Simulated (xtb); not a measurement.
Input for xtb: GFN2-xTB on AlCl, 2S+1 = 1, a spin state set in the input, which need not be the lowest, a point of a bond scan (R = 1.996 Å).

```
$ xtb mol.xyz --gfn 2 --sp --chrg 0 --uhf 0
2

Al     0.00000000     0.00000000     0.00000000
Cl     0.00000000     0.00000000     1.99581400
```

Program output:

```
[...]
           -------------------------------------------------
          |                Calculation Setup                |
           -------------------------------------------------



           -------------------------------------------------
          |                 G F N 2 - x T B                 |
           -------------------------------------------------

        Reference                      10.1021/acs.jctc.8b01176
      * Hamiltonian:
        H0-scaling (s, p, d)           1.850000    2.230000    2.230000
        zeta-weighting                 0.500000
      * Dispersion:
        s8                             2.700000
        a1                             0.520000
        a2                             5.000000
        s9                             5.000000
      * Repulsion:
        kExp                           1.500000    1.000000
        rExp                           1.000000
      * Coulomb:
        alpha                          2.000000
        third order                    shell-resolved
        anisotropic                    true
        a3                             3.000000
        a5                             4.000000
        cn-shift                       1.200000
        cn-exp                         4.000000
        max-rad                        5.000000


          ...................................................
          :                      SETUP                      :
          :.................................................:
          :  # basis functions                  20          :
          :  # atomic orbitals                  18          :
          :  # shells                            6          :
          :  # electrons                        10          :
          :  max. iterations                   250          :
          :  Hamiltonian                  GFN2-xTB          :
          :  restarted?                      false          :
          :  GBSA solvation                  false          :
          :  PC potential                    false          :
          :  electronic temp.          300.0000000     K    :
          :  accuracy                    1.0000000          :
          :  -> integral cutoff          0.2500000E+02      :
          :  -> integral neglect         0.1000000E-07      :
          :  -> SCF convergence          0.1000000E-05 Eh   :
          :  -> wf. convergence          0.1000000E-03 e    :
          :  Broyden damping             0.4000000          :
          :  net charge                          0          :
          :  unpaired electrons                  0          :
          ...................................................

 iter      E             dE          RMSdq      gap      omega  full diag
   1     -5.6435001 -0.564350E+01  0.203E+01    2.79       0.0  T
   2     -5.6442595 -0.759345E-03  0.115E+01    2.76       1.0  T
   3     -5.6440825  0.176929E-03  0.270E+00    2.75       1.0  T
   4     -5.6445552 -0.472697E-03  0.574E-01    2.71       1.0  T
   5     -5.6445734 -0.181812E-04  0.309E-01    2.71       1.0  T
   6     -5.6446131 -0.396541E-04  0.313E-01    2.73       1.0  T
   7     -5.6446181 -0.504865E-05  0.366E-02    2.72       1.9  T
   8     -5.6446187 -0.595780E-06  0.320E-02    2.72       2.2  T
   9     -5.6446188 -0.569684E-07  0.230E-03    2.72      30.8  T
  10     -5.6446188 -0.194309E-09  0.501E-04    2.72     141.1  T
  11     -5.6446188 -0.125668E-10  0.134E-05    2.72    5291.2  T

   *** convergence criteria satisfied after 11 iterations ***

         #    Occupation            Energy/Eh            Energy/eV
      -------------------------------------------------------------
         1        2.0000           -1.0486269             -28.5346
         2        2.0000           -0.4607506             -12.5377
         3        2.0000           -0.4459249             -12.1342
         4        2.0000           -0.4459249             -12.1342
         5        2.0000           -0.3152022              -8.5771 (HOMO)
         6                         -0.2152085              -5.8561 (LUMO)
         7                         -0.2152085              -5.8561
         8                         -0.1540283              -4.1913
         9                         -0.1274808              -3.4689
        10                         -0.1274808              -3.4689
       ...                                ...                  ...
        18                          0.9629903              26.2043
      -------------------------------------------------------------
                  HL-Gap            0.0999937 Eh            2.7210 eV
             Fermi-level           -0.2652054 Eh           -7.2166 eV

 SCC (total)                   0 d,  0 h,  0 min,  0.009 sec
 SCC setup                      ...        0 min,  0.000 sec (  1.992%)
 Dispersion                     ...        0 min,  0.000 sec (  0.304%)
 classical contributions        ...        0 min,  0.000 sec (  0.231%)
 integral evaluation            ...        0 min,  0.001 sec (  9.953%)
 iterations                     ...        0 min,  0.007 sec ( 75.558%)
 molecular gradient             ...        0 min,  0.001 sec (  9.856%)
 printout                       ...        0 min,  0.000 sec (  1.793%)

         :::::::::::::::::::::::::::::::::::::::::::::::::::::
         ::                     SUMMARY                     ::
         :::::::::::::::::::::::::::::::::::::::::::::::::::::
         :: total energy              -5.629669078840 Eh    ::
         :: gradient norm              0.022399020875 Eh/a0 ::
         :: HOMO-LUMO gap              2.720966546339 eV    ::
         ::.................................................::
         :: SCC energy                -5.644618782455 Eh    ::
         :: -> isotropic ES            0.003554271176 Eh    ::
         :: -> anisotropic ES          0.000126042106 Eh    ::
         :: -> anisotropic XC         -0.002459014923 Eh    ::
         :: -> dispersion             -0.000914758103 Eh    ::
         :: repulsion energy           0.014949703615 Eh    ::
         :: add. restraining           0.000000000000 Eh    ::
         :: total charge              -0.000000000000 e     ::
         :::::::::::::::::::::::::::::::::::::::::::::::::::::

           -------------------------------------------------
          |                Property Printout                |
           -------------------------------------------------

    * Orbital Energies and Occupations

         #    Occupation            Energy/Eh            Energy/eV
      -------------------------------------------------------------
         1        2.0000           -1.0486269             -28.5346
         2        2.0000           -0.4607506             -12.5377
         3        2.0000           -0.4459249             -12.1342
         4        2.0000           -0.4459249             -12.1342
         5        2.0000           -0.3152022              -8.5771 (HOMO)
         6                         -0.2152085              -5.8561 (LUMO)
         7                         -0.2152085              -5.8561
         8                         -0.1540283              -4.1913
         9                         -0.1274808              -3.4689
        10                         -0.1274808              -3.4689
        11                         -0.0374208              -1.0183
        12                         -0.0374208              -1.0183
        13                          0.0273232               0.7435
        14                          0.0289120               0.7867
        15                          0.0289120               0.7867
        16                          0.0599667               1.6318
       ...                                ...                  ...
Note: The following floating-point exceptions are signalling: IEEE_UNDERFLOW_FLAG IEEE_DENORMAL
normal termination of xtb
        18                          0.9629903              26.2043
      -------------------------------------------------------------
                  HL-Gap            0.0999937 Eh            2.7210 eV
             Fermi-level           -0.2652054 Eh           -7.2166 eV

     #   Z          covCN         q      C6AA      α(0)
     1  13 Al       0.769     0.192   378.533    50.730
     2  17 Cl       0.769    -0.192   105.022    15.676

 Mol. C6AA /au·bohr⁶  :        833.370306
 Mol. C8AA /au·bohr⁸  :      62781.889666
 Mol. α(0) /au        :         66.406398


Wiberg/Mayer (AO) data.
largest (>0.10) Wiberg bond orders for each atom

 ---------------------------------------------------------------------------
     #   Z sym  total        # sym  WBO       # sym  WBO       # sym  WBO
 ---------------------------------------------------------------------------
     1  13 Al   1.433 --     2 Cl   1.433
     2  17 Cl   1.433 --     1 Al   1.433
 ---------------------------------------------------------------------------

Topologies differ in total number of bonds
Writing topology from bond orders to xtbtopo.mol

molecular dipole:
                 x           y           z       tot (Debye)
 q only:        0.000       0.000      -0.725
   full:        0.000       0.000      -0.317       0.805
molecular quadrupole (traceless):
                xx          xy          yy          xz          yz          zz
 q only:        1.367       0.000       1.367       0.000       0.000      -2.734
  q+dip:        0.467       0.000       0.467      -0.000       0.000      -0.934
   full:        1.718       0.000       1.718      -0.000      -0.000      -3.436


           -------------------------------------------------
          | TOTAL ENERGY               -5.629669078840 Eh   |
          | GRADIENT NORM               0.022399020875 Eh/α |
          | HOMO-LUMO GAP               2.720966546339 eV   |
           -------------------------------------------------

------------------------------------------------------------------------
------------------------------------------------------------------------
 total:
 SCF:
```

The run finished.

Cost: very roughly 0.06 core-seconds.
